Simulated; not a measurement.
Here is the system:

GaSb:
```yaml
crystal:
  lattice:
    - [0.00000, 3.05599, 3.05599]
    - [3.05599, 0.00000, 3.05599]
    - [3.05599, 3.05599, 0.00000]
  atoms:
    - { symbol: Ga, position: [0.00000, 0.00000, 0.00000] }
    - { symbol: Sb, position: [0.25000, 0.25000, 0.25000] }
```

This is the PBEsol-relaxed structure.

Q: All from PBEsol (plane waves, PAW), unless another level is named. Estimate the Hill bulk and shear moduli.

A: 51.5 and 31.0 GPa.

Q: And the highest zone-centre frequency?

A: 219 cm⁻¹.

Space group F-43m (zinc blende). The cell was relaxed with PBEsol under the symmetry of its start; phonons on a q-mesh show no instability. The measured gap is 0.84 eV (E0, Γ; static lattice; as given in arXiv:2302.06325), which this level misses. As this level gives no gap, shear constants depend on the k-mesh and smearing (Fermi–Dirac, 0.1 eV here). As this level gives no gap, phonon frequencies hold no LO–TO term and depend on the k-mesh and smearing (Fermi–Dirac, 0.1 eV here). Spin–orbit coupling is left out wherever it is not named.

Potentials: the earlier of the program's two PAW sets. The files were generated under PBE; for other functionals the program regenerates the frozen cores, and for LDA and PBEsol the local potential too.
